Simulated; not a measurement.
# C₂H₃ (doublet): one geometry, many settings at distance C1–H3 = 2.509 Å, part 2 of 2

Gaussian basis; the settings change from run to run. Earlier steps stand in the parts before.

## (8) CISDTQ/STO-3G

File in.yaml:

```yaml
crystal:
  periodic: [false, false, false]
  atoms:
    - {symbol: C, position_ang: [-0.063483, 0.000000, 0.593876]}
    - {symbol: C, position_ang: [-0.077153, 0.000000, -0.833795]}
    - {symbol: H, position_ang: [2.445245, -0.000008, 0.630811]}
    - {symbol: H, position_ang: [-0.384704, 0.912927, 1.114042]}
    - {symbol: H, position_ang: [-0.384710, -0.912924, 1.114042]}
basis:
  gaussian: {orbitals: STO-3G}
magnetization: {spin_polarized: false, initial_magnetization: 1}
correlation: {active_space: {ras: {orbitals: [5, 1, 5], electrons: 11, max_holes: 4, max_particles: 4}, fixed_orbitals: true}}
scf: {lower_state_search: light}
```

On the command line:

```console
> dft run in.yaml --threads 1 --pin off --events-out ev --progress --plain --max-ram 2393MiB
```

Standard output:

```text
Functional definition: HF
  name "HF"
  cite "Fock, Z. Phys. 61, 126 (1930) doi:10.1007/BF01340294"
  parent pbe
  exchange = exact_x
  correlation = 0
173 factors; integrals over basis functions are off by at most 4.9e-5 eV
mean field evaluation 1: about -2069.5263 eV, gradient 1.4e1 eV
mean field evaluation 2: about -2069.5615 eV, gradient 1.4e1 eV
mean field evaluation 4: about -2074.1440 eV, gradient 2.6e0 eV
mean field evaluation 8: about -2074.1922 eV, gradient 5.3e-2 eV
mean field evaluation 16: about -2074.1911 eV, gradient 2.8e-1 eV
mean field -2074.18885639 eV, -76.2250345367 hartree, gradient 1.0e-6 eV, S^2 0.750000; 1 other end points of the search recorded, 0 dependent functions left out
reference -2074.18885639 eV, -76.2250345367 hartree; 8, 7 occupied and 5, 6 virtual orbitals, 173 factors
state -2078.51303326 eV, -76.3839451057 hartree
Total energy: -2078.51303326 eV, -76.3839451057 hartree
```

It took 0.57 s on 1 thread of AMD EPYC 9R45, shared host.

From the report: 27,896 determinants.

## (9) BCCD on ROHF/def2-SVP

Edit in.yaml of step 8 so:

```diff
@@ -9,5 +9,5 @@
 basis:
-  gaussian: {orbitals: STO-3G}
+  gaussian: {orbitals: def2-SVP}
 magnetization: {spin_polarized: false, initial_magnetization: 1}
-correlation: {active_space: {ras: {orbitals: [5, 1, 5], electrons: 11, max_holes: 4, max_particles: 4}, fixed_orbitals: true}}
-scf: {lower_state_search: light}
+correlation: {method: bccd, electrons: outside_noble_gas, diis_vectors: 2}
+output: {forces: true}
```

The command is unchanged.

Standard output:

```text
Functional definition: HF
  name "HF"
  cite "Fock, Z. Phys. 61, 126 (1930) doi:10.1007/BF01340294"
  parent pbe
  exchange = exact_x
  correlation = 0
451 factors; integrals over basis functions are off by at most 1.1e-3 eV
mean field evaluation 1: about -2098.0535 eV, gradient 1.8e1 eV
mean field evaluation 2: about -2098.0577 eV, gradient 1.8e1 eV
mean field evaluation 4: about -2099.8555 eV, gradient 3.3e0 eV
mean field evaluation 8: about -2099.9253 eV, gradient 1.4e-3 eV
mean field evaluation 16: about -2099.9196 eV, gradient 2.9e-1 eV
mean field evaluation 32: about -2090.7479 eV, gradient 9.2e0 eV
mean field evaluation 64: about -2096.9120 eV, gradient 3.1e-1 eV
mean field evaluation 96: about -2093.8841 eV, gradient 5.9e-3 eV
mean field evaluation 128: about -2099.9253 eV, gradient 4.7e-3 eV
mean field -2099.92526027 eV, -77.1708299344 hartree, gradient 2.5e-6 eV, S^2 0.750000; 4 other end points of the search recorded, 0 dependent functions left out
mean field evaluation 160: about -2100.1404 eV, gradient 2.0e-2 eV
mean field evaluation 192: about -2100.1808 eV, gradient 8.5e-4 eV
mean field evaluation 224: about -2100.0306 eV, gradient 4.3e-2 eV
mean field evaluation 256: about -2099.9259 eV, gradient 3.5e-6 eV
mean field evaluation 288: about -2099.5808 eV, gradient 4.4e0 eV
determinant -2099.92526027 eV, -77.1708299344 hartree, with singles and doubles -2107.32651331 eV, -77.4428209668 hartree
determinant -2096.91016594 eV, -77.0600272614 hartree, with singles and doubles -2105.29651477 eV, -77.3682198965 hartree
unrestricted determinant -2100.18081892 eV, -77.1802215416 hartree, S^2 1.3447
2 core orbitals not correlated: weight in the atoms' cores, before any rotation towards them, 1.000 or more for the frozen orbitals, at most 0.000 for the correlated occupied ones
reference -2099.92526027 eV, -77.1708299344 hartree; 6, 5 occupied and 35, 36 virtual orbitals, 451 factors
second order -6.55313318 eV of doubles, -0.00695260 eV of singles
cycle   1  -7.37473282 eV  change    2.7e-2 eV  update   7.4e-3
cycle   2  -7.37713681 eV  change   -2.4e-3 eV  update   2.4e-3
cycle   3  -7.37660900 eV  change    5.3e-4 eV  update   1.7e-3
cycle   4  -7.37571913 eV  change    8.9e-4 eV  update   1.3e-3
cycle   5  -7.37656150 eV  change   -8.4e-4 eV  update   6.7e-4
cycle   6  -7.37651648 eV  change    4.5e-5 eV  update   2.8e-4
cycle   7  -7.37669521 eV  change   -1.8e-4 eV  update   1.3e-4
cycle   8  -7.37671398 eV  change   -1.9e-5 eV  update   7.6e-5
cycle   9  -7.37671972 eV  change   -5.7e-6 eV  update   4.6e-5
cycle  10  -7.37671586 eV  change    3.9e-6 eV  update   3.5e-5
cycle  11  -7.37671365 eV  change    2.2e-6 eV  update   2.5e-5
cycle  12  -7.37670790 eV  change    5.7e-6 eV  update   1.8e-5
cycle  13  -7.37670501 eV  change    2.9e-6 eV  update   1.4e-5
cycle  14  -7.37670423 eV  change    7.8e-7 eV  update   8.3e-6
cycle  15  -7.37670635 eV  change   -2.1e-6 eV  update   5.5e-6
cycle  16  -7.37670721 eV  change   -8.6e-7 eV  update   3.6e-6
cycle  17  -7.37670858 eV  change   -1.4e-6 eV  update   2.6e-6
the calculation of the forces begins
mean field evaluation 320: about -2099.9253 eV, gradient 2.5e-6 eV
Total energy: -2107.30196885 eV, -77.4419189747 hartree
Atom 0 at    -0.063483     0.000000     0.593876 Å, force    -1.595614     0.000005    -5.024218 eV/Å
Atom 1 at    -0.077153     0.000000    -0.833795 Å, force     0.290144    -0.000000     5.149712 eV/Å
Atom 2 at     2.445245    -0.000008     0.630811 Å, force     0.201923    -0.000001     0.069732 eV/Å
Atom 3 at    -0.384704     0.912927     1.114042 Å, force     0.551775     0.266296    -0.097613 eV/Å
Atom 4 at    -0.384710    -0.912924     1.114042 Å, force     0.551773    -0.266300    -0.097613 eV/Å
Dipole moment:    -0.175332     0.000001     0.375479 e Å
```

Run time: 3 s. Hardware: 1 thread of AMD EPYC 9R45, shared host.

From the report: correlation -7.3767 eV; largest double amplitude 0.13.

## (10) CCSD/cc-pVDZ

Edit in.yaml of step 9 so:

```diff
@@ -9,5 +9,7 @@
 basis:
-  gaussian: {orbitals: def2-SVP}
+  gaussian: {orbitals: cc-pVDZ}
 magnetization: {spin_polarized: false, initial_magnetization: 1}
-correlation: {method: bccd, electrons: outside_noble_gas, diis_vectors: 2}
+hamiltonian: {xc: {name: B3LYP}}
+correlation: {method: ccsd, electrons: outside_noble_gas}
+scf: {omitted_lower_state_checks: [cluster_reference]}
 output: {forces: true}
```

Launched as before.

Standard output:

```text
Functional definition: B3LYP
  name "B3LYP"
  cite "Stephens, Devlin, Chabalowski & Frisch, J. Phys. Chem. 98, 11623 (1994) doi:10.1021/j100096a001"
  cite "Becke, Phys. Rev. A 38, 3098 (1988) doi:10.1103/PhysRevA.38.3098"
  cite "Lee, Yang & Parr, Phys. Rev. B 37, 785 (1988) doi:10.1103/PhysRevB.37.785"
  cite "Vosko, Wilk & Nusair, Can. J. Phys. 58, 1200 (1980) doi:10.1139/p80-159"
  parameter a0 = 0.2
  parameter ax = 0.72
  parameter ac = 0.81
  exchange = (1 - a0 - ax)*slater_x + ax*b88_x + a0*exact_x
  correlation = (1 - ac)*vwn_rpa_c + ac*lyp_c
these checks for a lower state are left out or cut short: cluster_reference
393 factors; integrals over basis functions are off by at most 1.0e-3 eV
mean field evaluation 1: about -2112.6144 eV, gradient 3.5e1 eV
mean field evaluation 2: about -2112.6128 eV, gradient 3.5e1 eV
mean field evaluation 4: about -2115.2175 eV, gradient 1.1e1 eV
mean field evaluation 8: about -2115.6416 eV, gradient 2.7e-1 eV
mean field evaluation 16: about -2115.6427 eV, gradient 2.4e-5 eV
mean field -2115.64267471 eV, -77.7484342616 hartree, gradient 5.7e-7 eV, S^2 0.750000; 0 other end points of the search recorded, 0 dependent functions left out
2 core orbitals not correlated: weight in the atoms' cores, before any rotation towards them, 1.000 or more for the frozen orbitals, at most 0.000 for the correlated occupied ones
reference -2101.47401184 eV, -77.2277455049 hartree; 6, 5 occupied and 35, 36 virtual orbitals, 393 factors
second order -6.99439465 eV of doubles, -0.26931629 eV of singles
cycle   1  -7.35916452 eV  change   -1.0e-1 eV  update   9.1e-2
cycle   2  -7.63624095 eV  change   -2.8e-1 eV  update   3.6e-2
cycle   3  -7.75286964 eV  change   -1.2e-1 eV  update   1.7e-2
cycle   4  -7.76113033 eV  change   -8.3e-3 eV  update   5.7e-3
cycle   5  -7.76210772 eV  change   -9.8e-4 eV  update   2.4e-3
cycle   6  -7.76239045 eV  change   -2.8e-4 eV  update   9.2e-4
cycle   7  -7.76267646 eV  change   -2.9e-4 eV  update   4.3e-4
cycle   8  -7.76281959 eV  change   -1.4e-4 eV  update   2.4e-4
cycle   9  -7.76279566 eV  change    2.4e-5 eV  update   1.5e-4
cycle  10  -7.76281176 eV  change   -1.6e-5 eV  update   6.4e-5
cycle  11  -7.76282550 eV  change   -1.4e-5 eV  update   2.5e-5
cycle  12  -7.76281669 eV  change    8.8e-6 eV  update   1.3e-5
cycle  13  -7.76281507 eV  change    1.6e-6 eV  update   7.0e-6
cycle  14  -7.76280813 eV  change    6.9e-6 eV  update   3.2e-6
cycle  15  -7.76281048 eV  change   -2.4e-6 eV  update   1.3e-6
the calculation of the forces begins
Total energy: -2109.23682232 eV, -77.5130235282 hartree
Atom 0 at    -0.063483     0.000000     0.593876 Å, force    -1.471997     0.000004    -4.574417 eV/Å
Atom 1 at    -0.077153     0.000000    -0.833795 Å, force     0.280517    -0.000000     4.609572 eV/Å
Atom 2 at     2.445245    -0.000008     0.630811 Å, force     0.192638    -0.000001     0.062867 eV/Å
Atom 3 at    -0.384704     0.912927     1.114042 Å, force     0.499423     0.363423    -0.049011 eV/Å
Atom 4 at    -0.384710    -0.912924     1.114042 Å, force     0.499420    -0.363426    -0.049011 eV/Å
Dipole moment:    -0.171425     0.000001     0.358849 e Å
Checks for a lower state left out: cluster_reference
```

It took 2 s on 1 thread of AMD EPYC 9R45, shared host.

From the report: correlation -7.7628 eV; T1 0.017; largest double amplitude 0.12. The orbitals are Kohn-Sham ones, so correlation energy and T1 don't compare with those on Hartree-Fock orbitals.

## (11) All runs side by side

Where basis and cores are those of an earlier UCCSDT(Q)/cc-pVDZ run (-2109.6642 eV), and the state is the same kind, the miss against it is given.

```tsv
level	correlated	functions	energy (eV)	from UCCSDT(Q) (meV)	time
MP2 on ROHF/def2-mTZVP	outside noble gas	47	-2108.7058		0.31 s
NEVPT2(3,3)/6-31G	outside noble gas	24	-2105.3689		0.24 s
BCCD(T) on ROHF/cc-pVDZ	valence	43	-2109.6116	52.6	0.69 s
HF/6-31G*		36	-2101.5086		0.12 s
CASCI(1,2)/STO-3G		13	-2074.1889		0.06 s
BCCD(T) on ROHF/cc-pVDZ	outside noble gas	43	-2109.6116	52.6	1.6 s
CISDTQ/STO-3G	valence	13	-2078.5130		0.57 s
BCCD on ROHF/def2-SVP	outside noble gas	43	-2107.3020		3 s
CCSD/cc-pVDZ (on B3LYP orbitals)	outside noble gas	43	-2109.2368	427.4	2 s
```

## (12) What came out

The summary covers parts 1 to 2.

| quantity | value |
| --- | --- |
| runs | 9 |
| quickest | CASCI(1,2)/STO-3G, 0.06 s |
| slowest | BCCD on ROHF/def2-SVP, 3 s |

What this shows: Total energies in different bases, with other cores or another treatment of relativity can't be set against each other. BCCD on ROHF/def2-SVP took 50 times as long as CASCI(1,2)/STO-3G; the jobs differ in more than the method. Among the correlated runs with a miss given, it spans +53 to +427 meV. Cores frozen from Kohn-Sham orbitals shift the total energy.
